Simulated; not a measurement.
With LDA (plane waves, PAW), BaS in the rock salt structure (Fm-3m) relaxes to a = 6.272 Å. Ba has 6 nearest neighbours from 3.14 Å (octahedral); S has 6 nearest neighbours from 3.14 Å (octahedral). Against the elements it lies at -2.19 eV/atom, with no fitted shifts.

The Kohn–Sham gap is 1.91 eV (indirect). The valence maximum lies at Γ and the conduction minimum at X (3 equivalent valleys). The electron mass is 0.31, 0.31, 1.3 mₑ (principal values).

An equation-of-state fit gives a bulk modulus of 50.8 GPa. The relaxed-ion elastic constants in GPa are C11 = 116, C12 = 18.3, C44 = 18.3. The elastic constants imply a Debye temperature near 259 K. Perturbation theory gives ε∞ = 5.13. Letting the ions move raises it to ε0 = 14.4. Born charges are Ba +2.63, S -2.63 e. The phonon dispersion is stable (no imaginary branch). Without the LO–TO term the highest mode at Γ lies at 4.54 THz.

Measured, for comparison: gap (eV) 3.88 [optical gap; below room temperature; 113 K; as given in M J Lucero, T M Henderson, G E Scuseria, Journal of Physics Condensed Matter (2012), arXiv:1111.4515] against 1.91 (no spin–orbit coupling); a (Å) 6.389 [room temperature; as given in M J Lucero, T M Henderson, G E Scuseria, Journal of Physics Condensed Matter (2012), arXiv:1111.4515] against 6.272; ω_TO (cm⁻¹) 150 [temperature not stated; as given in S. C. Rakesh Roshan, N. Yedukondalu, Rajmohan Muthaiah et al., ACS Applied Energy Materials (2021), arXiv:2110.13857] against 151. The calculation is for a static lattice.

The LDA relaxation kept the symmetry of its start. The references are the lowest solids computed at this level, not always the standard phases. Scalar-relativistic: spin–orbit coupling is off unless named, which matters more the heavier the elements.

Potentials: the later of the program's two PAW sets.
